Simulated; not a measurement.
Ge:
```yaml
crystal:
  lattice:
    - [0.00000, 2.81103, 2.81103]
    - [2.81103, 0.00000, 2.81103]
    - [2.81103, 2.81103, 0.00000]
  atoms:
    - { symbol: Ge, position: [0.50000, 0.50000, 0.50000] }
    - { symbol: Ge, position: [0.75000, 0.75000, 0.75000] }
```

Relaxed with LDA. Special points in fractions of this cell's reciprocal vectors: Γ (0.000, 0.000, 0.000); X (0.500, 0.000, 0.500); U (0.625, 0.250, 0.625); K (0.375, 0.375, 0.750); L (0.500, 0.500, 0.500); W (0.500, 0.250, 0.750).

### Question
List the band energies nearest the Fermi level at these points for DFT-LDA with PAW potentials.

### Answer
In eV from the Fermi level; about four levels below and three above (degenerate sets whole), none deeper than 8.9 eV; points with the same levels are listed once.

```tsv
k	below	above
Γ	-0.04 -0.02 -0.02 -0.02	2.52 2.52 2.52
X	-3.16 -3.16	0.62 0.62 9.54 9.54
U	-8.43 -4.47 -2.71	1.04 4.03 7.19
L	-7.75 -1.45 -1.45	0.08 3.71 3.71
W	-4.03 -4.03	4.30 4.30 4.64 4.64
```

Space group Fd-3m (diamond). Symmetry was held in the LDA relaxation. The measured gap is 0.79 eV (static lattice; measured zero-point renormalisation of 52 meV added back; as given in Anna Miglio, Véronique Brousseau-Couture, Emile Godbout et al., npj Computational Materials (2020), arXiv:2011.12765), which this level misses. The Fermi level of a semimetal is unsure by some 0.05 eV on such meshes. Spin–orbit coupling is left out wherever it is not named.

Potentials: the later of the program's two PAW sets.
